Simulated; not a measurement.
**AlBH (doublet): B97M-V, PBE0, B3LYP over a scan of the scale of all distances, 6-31G**

How well do these functionals follow the top wave-function level for AlBH (doublet) over a scan of the scale of all distances?

The runs use an electronic-structure code, Gaussian basis; 6-31G, all electrons in the functionals.

To be run: B97M-V, PBE0, B3LYP, at 0.883; 1.000; 1.114; 1.296; 1.507; 1.732; 1.979; 2.377.

16 further runs of the same task are left out: 1 for a known fault of the program, 12 that didn't finish, 3 set aside as unsound or not needed.

**1. The geometry**

The geometry derives from a PBE0/def2-TZVP stationary point (not a proven minimum). All distances are scaled together.

3 atoms, charge 0, spin multiplicity 2.

Atoms are counted from 1 here; the program's logs count them from 0.

Bond lengths: B1–Al2 2.077 Å, Al2–H3 1.601 Å. Angles: B1–Al2–H3 125.0°.

No dispersion term is added; B97M-V holds VV10 nonlocal correlation. B3LYP takes the VWN-RPA correlation.

The geometry shown and the zero of energy belong to the point 1.000. The yardstick, FCI, and other wave-function levels (R restricted, U unrestricted, valence and pair active spaces) come from earlier runs.

**2. B97M-V, 0.883**

in.yaml

```yaml
crystal:
  periodic: [false, false, false]
  atoms:
    - {symbol: B, position_ang: [0.000000, -0.122560, 1.338559]}
    - {symbol: Al, position_ang: [0.000000, 0.085480, -0.483290]}
    - {symbol: H, position_ang: [0.000000, -0.973652, -1.419993]}
basis:
  gaussian: {orbitals: 6-31G}
magnetization: {spin_polarized: true, initial_magnetization: 1}
hamiltonian: {xc: {name: B97M-V}}
```

Launch:

```sh
dft run in.yaml --threads 1 --pin off --events-out ev --progress --plain --max-ram 2393MiB
```

The program printed, cut to the lines that bear on the results:

```text
Functional definition: B97M-V
  name "B97M-V"
  cite "Mardirossian & Head-Gordon, J. Chem. Phys. 142, 074111 (2015) doi:10.1063/1.4907719"
  cite "Becke, J. Chem. Phys. 107, 8554 (1997) doi:10.1063/1.475007"
  cite "Vydrov & Van Voorhis, J. Chem. Phys. 133, 244103 (2010) doi:10.1063/1.3521275"
  # Of w^i u^j: cxij and so on, Table III.
[...]
  gx(w, u) = cx00 + cx01*u + cx02*u^2 + (cx10 + cx11*u)*w
  gss(w, u) = css00 + css02*u^2 + css10*w + (css32*w^3 + css42*w^4)*u^2
  gos(w, u) = cos00 + cos01*u + cos03*u^3 + cos10*w + cos32*w^3*u^2
[...]
      + integral(e_c_pw_mod_opposite_spin*gos(b97_w_opposite, b97_u_opposite)) + vv10(b, c)
296 factors; integrals over basis functions are off by at most 1.3e-4 eV
[...]
mean field -7280.99857468 eV, -267.5717623812 hartree, gradient 4.3e-6 eV, S^2 1.367899; 13 other end points of the search recorded, 0 dependent functions left out
reference -7280.99862596 eV, -267.5717642659 hartree; 10, 9 occupied and 14, 15 virtual orbitals, 296 factors
Total energy: -7280.99862596 eV, -267.5717642659 hartree
```

It took 19 s on 1 thread of Arm Neoverse V1, shared host.

From the report: ⟨S²⟩ of the determinant 1.368 (pure doublet: 0.75). The determinant is far from a pure spin state, so its energy mixes those of several spin states (harmless only where they are near-degenerate, as at dissociation).

**3. B97M-V, 1.000**

in.yaml

```yaml
crystal:
  periodic: [false, false, false]
  atoms:
    - {symbol: B, position_ang: [0.000000, -0.138799, 1.515922]}
    - {symbol: Al, position_ang: [0.000000, 0.096806, -0.547327]}
    - {symbol: H, position_ang: [0.000000, -1.102664, -1.608146]}
basis:
  gaussian: {orbitals: 6-31G}
magnetization: {spin_polarized: true, initial_magnetization: 1}
hamiltonian: {xc: {name: B97M-V}}
```

Same command.

The program printed, cut to the lines that bear on the results:

```text
Functional definition: B97M-V
  name "B97M-V"
  cite "Mardirossian & Head-Gordon, J. Chem. Phys. 142, 074111 (2015) doi:10.1063/1.4907719"
  cite "Becke, J. Chem. Phys. 107, 8554 (1997) doi:10.1063/1.475007"
  cite "Vydrov & Van Voorhis, J. Chem. Phys. 133, 244103 (2010) doi:10.1063/1.3521275"
  # Of w^i u^j: cxij and so on, Table III.
[...]
  gx(w, u) = cx00 + cx01*u + cx02*u^2 + (cx10 + cx11*u)*w
[...]
      + integral(e_c_pw_mod_opposite_spin*gos(b97_w_opposite, b97_u_opposite)) + vv10(b, c)
296 factors; integrals over basis functions are off by at most 1.5e-4 eV
[...]
mean field -7281.82957683 eV, -267.6023011472 hartree, gradient 2.1e-6 eV, S^2 1.223711; 14 other end points of the search recorded, 0 dependent functions left out
reference -7281.82962814 eV, -267.6023030326 hartree; 10, 9 occupied and 14, 15 virtual orbitals, 296 factors
Total energy: -7281.82962814 eV, -267.6023030326 hartree
```

It took 19 s on 1 thread of Arm Neoverse V1, shared host.

From the report: ⟨S²⟩ of the determinant 1.224 (pure doublet: 0.75).

**4. B97M-V, 1.114**

in.yaml

```yaml
crystal:
  periodic: [false, false, false]
  atoms:
    - {symbol: B, position_ang: [0.000000, -0.154622, 1.688737]}
    - {symbol: Al, position_ang: [0.000000, 0.107842, -0.609722]}
    - {symbol: H, position_ang: [0.000000, -1.228368, -1.791474]}
basis:
  gaussian: {orbitals: 6-31G}
magnetization: {spin_polarized: true, initial_magnetization: 1}
hamiltonian: {xc: {name: B97M-V}}
```

The command is unchanged.

The program printed:

```text
Functional definition: B97M-V
  name "B97M-V"
  cite "Mardirossian & Head-Gordon, J. Chem. Phys. 142, 074111 (2015) doi:10.1063/1.4907719"
  cite "Becke, J. Chem. Phys. 107, 8554 (1997) doi:10.1063/1.475007"
  cite "Vydrov & Van Voorhis, J. Chem. Phys. 133, 244103 (2010) doi:10.1063/1.3521275"
  # Of w^i u^j: cxij and so on, Table III.
  parameter cx00 = 1.000
  parameter cx01 = 1.308
  parameter cx02 = 1.901
  parameter cx10 = 0.416
  parameter cx11 = 3.070
  parameter css00 = 1.000
  parameter css02 = -1.855
  parameter css10 = -5.668
  parameter css32 = -20.497
  parameter css42 = -20.364
  parameter cos00 = 1.000
  parameter cos01 = 1.573
  parameter cos03 = -6.298
  parameter cos10 = 2.535
  parameter cos32 = -6.427
  parameter b = 6.0
  parameter c = 0.01
  gx(w, u) = cx00 + cx01*u + cx02*u^2 + (cx10 + cx11*u)*w
  gss(w, u) = css00 + css02*u^2 + css10*w + (css32*w^3 + css42*w^4)*u^2
  gos(w, u) = cos00 + cos01*u + cos03*u^3 + cos10*w + cos32*w^3*u^2
  exchange = spin_sum(e_x_unif_s*gx(b97_w, b97_u_x))
  correlation = spin_sum(e_c_pw_mod_same_spin*gss(b97_w, b97_u_same))
      + integral(e_c_pw_mod_opposite_spin*gos(b97_w_opposite, b97_u_opposite)) + vv10(b, c)
296 factors; integrals over basis functions are off by at most 1.5e-4 eV
mean field evaluation 1: about -7281.2467 eV, gradient 5.4e0 eV
mean field evaluation 2: about -7281.0143 eV, gradient 7.0e0 eV
mean field evaluation 4: about -7281.6531 eV, gradient 5.4e-1 eV
mean field evaluation 8: about -7281.6543 eV, gradient 1.3e-2 eV
mean field evaluation 16: about -7281.6543 eV, gradient 2.2e-4 eV
mean field evaluation 32: about -7281.6762 eV, gradient 1.9e-1 eV
mean field evaluation 64: about -7281.6563 eV, gradient 5.9e-2 eV
mean field evaluation 96: about -7280.3024 eV, gradient 3.1e0 eV
mean field -7281.68029666 eV, -267.5968152021 hartree, gradient 5.0e-6 eV, S^2 1.017924; 13 other end points of the search recorded, 0 dependent functions left out
reference -7281.68034834 eV, -267.5968171013 hartree; 10, 9 occupied and 14, 15 virtual orbitals, 296 factors
Total energy: -7281.68034834 eV, -267.5968171013 hartree
```

Run time: 21 s. Hardware: 1 thread of Arm Neoverse V1, shared host.

From the report: ⟨S²⟩ of the determinant 1.018 (pure doublet: 0.75).

From 1.000: +0.149 eV.

**5. B97M-V, 1.296**

in.yaml

```yaml
crystal:
  periodic: [false, false, false]
  atoms:
    - {symbol: B, position_ang: [0.000000, -0.179883, 1.964635]}
    - {symbol: Al, position_ang: [0.000000, 0.125461, -0.709336]}
    - {symbol: H, position_ang: [0.000000, -1.429053, -2.084157]}
basis:
  gaussian: {orbitals: 6-31G}
magnetization: {spin_polarized: true, initial_magnetization: 1}
hamiltonian: {xc: {name: B97M-V}}
```

Same command.

The program printed:

```text
Functional definition: B97M-V
  name "B97M-V"
  cite "Mardirossian & Head-Gordon, J. Chem. Phys. 142, 074111 (2015) doi:10.1063/1.4907719"
  cite "Becke, J. Chem. Phys. 107, 8554 (1997) doi:10.1063/1.475007"
  cite "Vydrov & Van Voorhis, J. Chem. Phys. 133, 244103 (2010) doi:10.1063/1.3521275"
  # Of w^i u^j: cxij and so on, Table III.
  parameter cx00 = 1.000
  parameter cx01 = 1.308
  parameter cx02 = 1.901
  parameter cx10 = 0.416
  parameter cx11 = 3.070
  parameter css00 = 1.000
  parameter css02 = -1.855
  parameter css10 = -5.668
  parameter css32 = -20.497
  parameter css42 = -20.364
  parameter cos00 = 1.000
  parameter cos01 = 1.573
  parameter cos03 = -6.298
  parameter cos10 = 2.535
  parameter cos32 = -6.427
  parameter b = 6.0
  parameter c = 0.01
  gx(w, u) = cx00 + cx01*u + cx02*u^2 + (cx10 + cx11*u)*w
  gss(w, u) = css00 + css02*u^2 + css10*w + (css32*w^3 + css42*w^4)*u^2
  gos(w, u) = cos00 + cos01*u + cos03*u^3 + cos10*w + cos32*w^3*u^2
  exchange = spin_sum(e_x_unif_s*gx(b97_w, b97_u_x))
  correlation = spin_sum(e_c_pw_mod_same_spin*gss(b97_w, b97_u_same))
      + integral(e_c_pw_mod_opposite_spin*gos(b97_w_opposite, b97_u_opposite)) + vv10(b, c)
296 factors; integrals over basis functions are off by at most 1.1e-4 eV
mean field evaluation 1: about -7280.0883 eV, gradient 7.3e0 eV
mean field evaluation 2: about -7269.2969 eV, gradient 2.8e1 eV
mean field evaluation 4: about -7280.7867 eV, gradient 3.5e0 eV
mean field evaluation 8: about -7280.9678 eV, gradient 3.1e-2 eV
mean field evaluation 16: about -7280.9679 eV, gradient 5.9e-4 eV
mean field evaluation 32: about -7279.3773 eV, gradient 1.9e-1 eV
mean field evaluation 64: about -7280.9677 eV, gradient 7.3e-2 eV
mean field evaluation 96: about -7280.7624 eV, gradient 1.7e0 eV
mean field -7280.96786072 eV, -267.5706336641 hartree, gradient 9.6e-6 eV, S^2 0.757401; 13 other end points of the search recorded, 0 dependent functions left out
reference -7280.96791297 eV, -267.5706355844 hartree; 10, 9 occupied and 14, 15 virtual orbitals, 296 factors
Total energy: -7280.96791297 eV, -267.5706355844 hartree
```

Run time: 15 s. Hardware: 1 thread of Arm Neoverse V1, shared host.

From the report: ⟨S²⟩ of the determinant 0.757 (pure doublet: 0.75).

From 1.000: +0.862 eV.

**6. B97M-V, 1.507**

in.yaml

```yaml
crystal:
  periodic: [false, false, false]
  atoms:
    - {symbol: B, position_ang: [0.000000, -0.209170, 2.284495]}
    - {symbol: Al, position_ang: [0.000000, 0.145887, -0.824822]}
    - {symbol: H, position_ang: [0.000000, -1.661715, -2.423476]}
basis:
  gaussian: {orbitals: 6-31G}
magnetization: {spin_polarized: true, initial_magnetization: 1}
hamiltonian: {xc: {name: B97M-V}}
```

The command is unchanged.

The program printed:

```text
Functional definition: B97M-V
  name "B97M-V"
  cite "Mardirossian & Head-Gordon, J. Chem. Phys. 142, 074111 (2015) doi:10.1063/1.4907719"
  cite "Becke, J. Chem. Phys. 107, 8554 (1997) doi:10.1063/1.475007"
  cite "Vydrov & Van Voorhis, J. Chem. Phys. 133, 244103 (2010) doi:10.1063/1.3521275"
  # Of w^i u^j: cxij and so on, Table III.
  parameter cx00 = 1.000
  parameter cx01 = 1.308
  parameter cx02 = 1.901
  parameter cx10 = 0.416
  parameter cx11 = 3.070
  parameter css00 = 1.000
  parameter css02 = -1.855
  parameter css10 = -5.668
  parameter css32 = -20.497
  parameter css42 = -20.364
  parameter cos00 = 1.000
  parameter cos01 = 1.573
  parameter cos03 = -6.298
  parameter cos10 = 2.535
  parameter cos32 = -6.427
  parameter b = 6.0
  parameter c = 0.01
  gx(w, u) = cx00 + cx01*u + cx02*u^2 + (cx10 + cx11*u)*w
  gss(w, u) = css00 + css02*u^2 + css10*w + (css32*w^3 + css42*w^4)*u^2
  gos(w, u) = cos00 + cos01*u + cos03*u^3 + cos10*w + cos32*w^3*u^2
  exchange = spin_sum(e_x_unif_s*gx(b97_w, b97_u_x))
  correlation = spin_sum(e_c_pw_mod_same_spin*gss(b97_w, b97_u_same))
      + integral(e_c_pw_mod_opposite_spin*gos(b97_w_opposite, b97_u_opposite)) + vv10(b, c)
296 factors; integrals over basis functions are off by at most 1.7e-4 eV
mean field evaluation 1: about -7278.1865 eV, gradient 9.7e0 eV
mean field evaluation 2: about -7243.8324 eV, gradient 3.9e1 eV
mean field evaluation 4: about -7279.4561 eV, gradient 5.6e0 eV
mean field evaluation 8: about -7279.9970 eV, gradient 6.1e-2 eV
mean field evaluation 16: about -7279.9947 eV, gradient 3.7e-4 eV
mean field evaluation 32: about -7279.4739 eV, gradient 1.4e0 eV
mean field evaluation 64: about -7279.9571 eV, gradient 1.3e0 eV
mean field evaluation 96: about -7279.2945 eV, gradient 4.4e0 eV
mean field evaluation 128: about -7279.9947 eV, gradient 6.0e-6 eV
mean field -7279.99471611 eV, -267.5348712594 hartree, gradient 6.0e-6 eV, S^2 0.774676; 11 other end points of the search recorded, 0 dependent functions left out
reference -7279.99476849 eV, -267.5348731842 hartree; 10, 9 occupied and 14, 15 virtual orbitals, 296 factors
Total energy: -7279.99476849 eV, -267.5348731842 hartree
```

It took 13 s on 1 thread of Arm Neoverse V1, shared host.

From the report: ⟨S²⟩ of the determinant 0.775 (pure doublet: 0.75).

From 1.000: +1.835 eV.

**7. B97M-V, 1.732**

in.yaml

```yaml
crystal:
  periodic: [false, false, false]
  atoms:
    - {symbol: B, position_ang: [0.000000, -0.240400, 2.625577]}
    - {symbol: Al, position_ang: [0.000000, 0.167668, -0.947970]}
    - {symbol: H, position_ang: [0.000000, -1.909814, -2.785309]}
basis:
  gaussian: {orbitals: 6-31G}
magnetization: {spin_polarized: true, initial_magnetization: 1}
hamiltonian: {xc: {name: B97M-V}}
```

Same command.

The program printed:

```text
Functional definition: B97M-V
  name "B97M-V"
  cite "Mardirossian & Head-Gordon, J. Chem. Phys. 142, 074111 (2015) doi:10.1063/1.4907719"
  cite "Becke, J. Chem. Phys. 107, 8554 (1997) doi:10.1063/1.475007"
  cite "Vydrov & Van Voorhis, J. Chem. Phys. 133, 244103 (2010) doi:10.1063/1.3521275"
  # Of w^i u^j: cxij and so on, Table III.
  parameter cx00 = 1.000
  parameter cx01 = 1.308
  parameter cx02 = 1.901
  parameter cx10 = 0.416
  parameter cx11 = 3.070
  parameter css00 = 1.000
  parameter css02 = -1.855
  parameter css10 = -5.668
  parameter css32 = -20.497
  parameter css42 = -20.364
  parameter cos00 = 1.000
  parameter cos01 = 1.573
  parameter cos03 = -6.298
  parameter cos10 = 2.535
  parameter cos32 = -6.427
  parameter b = 6.0
  parameter c = 0.01
  gx(w, u) = cx00 + cx01*u + cx02*u^2 + (cx10 + cx11*u)*w
  gss(w, u) = css00 + css02*u^2 + css10*w + (css32*w^3 + css42*w^4)*u^2
  gos(w, u) = cos00 + cos01*u + cos03*u^3 + cos10*w + cos32*w^3*u^2
  exchange = spin_sum(e_x_unif_s*gx(b97_w, b97_u_x))
  correlation = spin_sum(e_c_pw_mod_same_spin*gss(b97_w, b97_u_same))
      + integral(e_c_pw_mod_opposite_spin*gos(b97_w_opposite, b97_u_opposite)) + vv10(b, c)
296 factors; integrals over basis functions are off by at most 2.1e-4 eV
mean field evaluation 1: about -7276.6834 eV, gradient 1.1e1 eV
mean field evaluation 2: about -7246.1258 eV, gradient 3.1e1 eV
mean field evaluation 4: about -7278.5067 eV, gradient 5.5e0 eV
mean field evaluation 8: about -7279.1298 eV, gradient 2.3e-1 eV
mean field evaluation 16: about -7279.1284 eV, gradient 9.2e-3 eV
mean field evaluation 32: about -7278.5627 eV, gradient 3.7e0 eV
mean field evaluation 64: about -7278.9585 eV, gradient 1.8e-1 eV
mean field evaluation 96: about -7272.9994 eV, gradient 1.6e1 eV
mean field evaluation 128: about -7275.9376 eV, gradient 7.5e0 eV
mean field evaluation 160: about -7279.1284 eV, gradient 2.7e-6 eV
mean field -7279.12837156 eV, -267.5030336846 hartree, gradient 2.7e-6 eV, S^2 0.801309; 11 other end points of the search recorded, 0 dependent functions left out
reference -7279.12842526 eV, -267.5030356578 hartree; 10, 9 occupied and 14, 15 virtual orbitals, 296 factors
Total energy: -7279.12842526 eV, -267.5030356578 hartree
```

Wall time 15 s (1 thread of Arm Neoverse V1, shared host).

From the report: ⟨S²⟩ of the determinant 0.801 (pure doublet: 0.75).

From 1.000: +2.701 eV.

**8. B97M-V, 1.979**

in.yaml

```yaml
crystal:
  periodic: [false, false, false]
  atoms:
    - {symbol: B, position_ang: [0.000000, -0.274683, 3.000010]}
    - {symbol: Al, position_ang: [0.000000, 0.191579, -1.083160]}
    - {symbol: H, position_ang: [0.000000, -2.182172, -3.182521]}
basis:
  gaussian: {orbitals: 6-31G}
magnetization: {spin_polarized: true, initial_magnetization: 1}
hamiltonian: {xc: {name: B97M-V}}
```

The command is unchanged.

The program printed:

```text
Functional definition: B97M-V
  name "B97M-V"
  cite "Mardirossian & Head-Gordon, J. Chem. Phys. 142, 074111 (2015) doi:10.1063/1.4907719"
  cite "Becke, J. Chem. Phys. 107, 8554 (1997) doi:10.1063/1.475007"
  cite "Vydrov & Van Voorhis, J. Chem. Phys. 133, 244103 (2010) doi:10.1063/1.3521275"
  # Of w^i u^j: cxij and so on, Table III.
  parameter cx00 = 1.000
  parameter cx01 = 1.308
  parameter cx02 = 1.901
  parameter cx10 = 0.416
  parameter cx11 = 3.070
  parameter css00 = 1.000
  parameter css02 = -1.855
  parameter css10 = -5.668
  parameter css32 = -20.497
  parameter css42 = -20.364
  parameter cos00 = 1.000
  parameter cos01 = 1.573
  parameter cos03 = -6.298
  parameter cos10 = 2.535
  parameter cos32 = -6.427
  parameter b = 6.0
  parameter c = 0.01
  gx(w, u) = cx00 + cx01*u + cx02*u^2 + (cx10 + cx11*u)*w
  gss(w, u) = css00 + css02*u^2 + css10*w + (css32*w^3 + css42*w^4)*u^2
  gos(w, u) = cos00 + cos01*u + cos03*u^3 + cos10*w + cos32*w^3*u^2
  exchange = spin_sum(e_x_unif_s*gx(b97_w, b97_u_x))
  correlation = spin_sum(e_c_pw_mod_same_spin*gss(b97_w, b97_u_same))
      + integral(e_c_pw_mod_opposite_spin*gos(b97_w_opposite, b97_u_opposite)) + vv10(b, c)
297 factors; integrals over basis functions are off by at most 2.0e-4 eV
mean field evaluation 1: about -7275.4512 eV, gradient 1.1e1 eV
mean field evaluation 2: about -7245.9044 eV, gradient 2.9e1 eV
mean field evaluation 4: about -7278.1306 eV, gradient 3.3e0 eV
mean field evaluation 8: about -7278.3724 eV, gradient 5.3e-1 eV
mean field evaluation 16: about -7278.3900 eV, gradient 1.1e-1 eV
mean field evaluation 32: about -7277.5729 eV, gradient 3.8e0 eV
mean field evaluation 64: about -7278.3082 eV, gradient 1.6e0 eV
mean field evaluation 96: about -7278.3907 eV, gradient 1.9e-6 eV
mean field evaluation 128: about -7271.8345 eV, gradient 1.4e1 eV
mean field evaluation 160: about -7277.6339 eV, gradient 2.3e0 eV
mean field -7278.39068256 eV, -267.4759241137 hartree, gradient 8.7e-6 eV, S^2 0.973182; 10 other end points of the search recorded, 0 dependent functions left out
reference -7278.39073881 eV, -267.4759261807 hartree; 10, 9 occupied and 14, 15 virtual orbitals, 297 factors
Total energy: -7278.39073881 eV, -267.4759261807 hartree
```

Run time: 20 s. Hardware: 1 thread of Arm Neoverse V1, shared host.

From the report: ⟨S²⟩ of the determinant 0.973 (pure doublet: 0.75).

From 1.000: +3.439 eV.

**9. B97M-V, 2.377**

in.yaml

```yaml
crystal:
  periodic: [false, false, false]
  atoms:
    - {symbol: B, position_ang: [0.000000, -0.329925, 3.603347]}
    - {symbol: Al, position_ang: [0.000000, 0.230108, -1.300996]}
    - {symbol: H, position_ang: [0.000000, -2.621032, -3.822563]}
basis:
  gaussian: {orbitals: 6-31G}
magnetization: {spin_polarized: true, initial_magnetization: 1}
hamiltonian: {xc: {name: B97M-V}}
```

Launched as before.

The program printed:

```text
Functional definition: B97M-V
  name "B97M-V"
  cite "Mardirossian & Head-Gordon, J. Chem. Phys. 142, 074111 (2015) doi:10.1063/1.4907719"
  cite "Becke, J. Chem. Phys. 107, 8554 (1997) doi:10.1063/1.475007"
  cite "Vydrov & Van Voorhis, J. Chem. Phys. 133, 244103 (2010) doi:10.1063/1.3521275"
  # Of w^i u^j: cxij and so on, Table III.
  parameter cx00 = 1.000
  parameter cx01 = 1.308
  parameter cx02 = 1.901
  parameter cx10 = 0.416
  parameter cx11 = 3.070
  parameter css00 = 1.000
  parameter css02 = -1.855
  parameter css10 = -5.668
  parameter css32 = -20.497
  parameter css42 = -20.364
  parameter cos00 = 1.000
  parameter cos01 = 1.573
  parameter cos03 = -6.298
  parameter cos10 = 2.535
  parameter cos32 = -6.427
  parameter b = 6.0
  parameter c = 0.01
  gx(w, u) = cx00 + cx01*u + cx02*u^2 + (cx10 + cx11*u)*w
  gss(w, u) = css00 + css02*u^2 + css10*w + (css32*w^3 + css42*w^4)*u^2
  gos(w, u) = cos00 + cos01*u + cos03*u^3 + cos10*w + cos32*w^3*u^2
  exchange = spin_sum(e_x_unif_s*gx(b97_w, b97_u_x))
  correlation = spin_sum(e_c_pw_mod_same_spin*gss(b97_w, b97_u_same))
      + integral(e_c_pw_mod_opposite_spin*gos(b97_w_opposite, b97_u_opposite)) + vv10(b, c)
297 factors; integrals over basis functions are off by at most 3.6e-4 eV
mean field evaluation 1: about -7274.1483 eV, gradient 1.1e1 eV
mean field evaluation 2: about -7261.1723 eV, gradient 1.7e1 eV
mean field evaluation 4: about -7275.5879 eV, gradient 7.8e0 eV
mean field evaluation 8: about -7276.5905 eV, gradient 5.9e0 eV
mean field evaluation 16: about -7277.6522 eV, gradient 1.3e-3 eV
mean field evaluation 32: about -7277.3272 eV, gradient 9.1e-1 eV
mean field evaluation 64: about -7277.3540 eV, gradient 8.9e-6 eV
mean field evaluation 96: about -7277.6823 eV, gradient 2.9e-6 eV
mean field evaluation 128: about -7277.2908 eV, gradient 1.8e-1 eV
mean field evaluation 160: about -7277.0138 eV, gradient 3.2e0 eV
mean field evaluation 192: about -7277.3869 eV, gradient 1.7e0 eV
mean field evaluation 224: about -7277.6726 eV, gradient 2.9e-1 eV
mean field evaluation 256: about -7266.8425 eV, gradient 1.2e1 eV
mean field evaluation 288: about -7277.2604 eV, gradient 4.1e-1 eV
mean field -7277.68226613 eV, -267.4498902899 hartree, gradient 5.4e-6 eV, S^2 1.370454; 16 other end points of the search recorded, 0 dependent functions left out
reference -7277.68232547 eV, -267.4498924709 hartree; 10, 9 occupied and 14, 15 virtual orbitals, 297 factors
Total energy: -7277.68232547 eV, -267.4498924709 hartree
```

It took 67 s on 1 thread of Arm Neoverse V1, shared host.

From the report: ⟨S²⟩ of the determinant 1.370 (pure doublet: 0.75). The determinant is far from a pure spin state, so its energy mixes those of several spin states (harmless only where they are near-degenerate, as at dissociation).

From 1.000: +4.147 eV.

(Continued in part 2 of 3.)
